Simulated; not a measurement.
**AlCo, first-principles data**

AlCo:
```
CELL_PARAMETERS angstrom
      2.82239     0.00000     0.00000
      0.00000     2.82239     0.00000
      0.00000     0.00000     2.82239
ATOMIC_POSITIONS crystal
  Co 0.00000 0.00000 0.00000
  Al 0.50000 0.50000 0.50000
```

Space group Pm-3m (No. 221), CsCl type; conventional cell a = b = c = 2.822 Å, α = β = γ = 90.00°.

Method: plane-wave PAW PBEsol. Geometry: relaxed at this level of theory. Other levels are named where they apply.

### Cell and energy

```yaml
volume_per_atom: 11.24 Å³
density: 6.35 g/cm³
Formation energy from the elements (no fitted shifts): -0.62 eV/atom
```

### Electronic structure

```yaml
electronic_character: metallic (no gap)
Density of states at the Fermi level: 0.32 states/eV per atom (mean over ±0.08 eV)
```

### Magnetism

```yaml
magnetic_order: non-magnetic (starting moments vanished)
```

### Mechanics

```yaml
Bulk modulus (Birch–Murnaghan fit): 193 GPa
Pressure derivative B′: 4.3
Elastic constants (relaxed ions, GPa): C11 = 304, C12 = 138, C44 = 153
mechanical_stability: stable (all eigenvalues of C positive)
hill_bulk_and_shear_moduli: 193 and 120 GPa
Young's modulus: 298 GPa
Poisson's ratio: 0.24
debye_temperature_from_the_elastic_constants: 640 K
```

### Phonons

```yaml
highest_zone_centre_frequency: 340 cm⁻¹
zone_centre_stability: no imaginary mode at Γ
```

Measured values beside these (the calculation is for a static lattice, so differences also hold thermal and zero-point effects unless the basis says static lattice):

| quantity | measured | PBEsol | basis and source |
|---|---|---|---|
| a (Å) | 2.861 | 2.822 | room temperature; as given in arXiv:1910.09660 |
| B₀ (GPa) | 162 | 193 | room temperature; as given in arXiv:1910.09660 |
| ΔH_f (eV/atom) | -0.54 | -0.62 | room temperature; 298 K; as given in Amanda Wang, Ryan Kingsbury, Matthew McDermott et al., Scientific Reports (2021), doi:10.1038/s41598-021-94550-5 |

Symmetry was held in the PBEsol relaxation. The workflow began spin-polarised and lost its moments. As this level gives no gap, shear constants depend on the k-mesh and smearing (Fermi–Dirac, 0.1 eV here). As this level gives no gap, phonon frequencies hold no LO–TO term and depend on the k-mesh and smearing (Fermi–Dirac, 0.1 eV here). The references are the lowest solids computed at this level, not always the standard phases.

Potentials: the earlier of the program's two PAW sets. The files were generated under PBE; for other functionals the program regenerates the frozen cores, and for LDA and PBEsol the local potential too.
